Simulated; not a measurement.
System: rock-salt SrS. Method: r²SCAN0 (PAW).

Numerical settings: plane-wave cutoff 520 eV, 8×8×8 k mesh, Fermi–Dirac smearing 0.01 eV, scalar-relativistic PAW data made under PBE.

The volume scan:

| V (Å³/atom) | E − E_lowest (meV/atom) |
|---|---|
| 26.065 | 12.52 |
| 26.724 | 3.21 |
| 27.436 | 0.00 |
| 28.122 | 2.79 |
| 28.808 | 10.62 |

Problem. Fit the third-order Birch–Murnaghan equation and give B0 and B′.

Solution. V0 = 27.432 Å³/atom, B0 = 53.8 GPa, B′ = 4.3 (fit to the energies at full precision).

Measured, for comparison: equilibrium volume per atom 27.32 Å³/atom (temperature not stated, not corrected to a static lattice; as tabulated in Roshan et al. (2021), arXiv:2110.13857). Computed (rounded) less measured: equilibrium volume per atom +0.4 %.

Computed values are for the static lattice.

The program is an electronic-structure code.
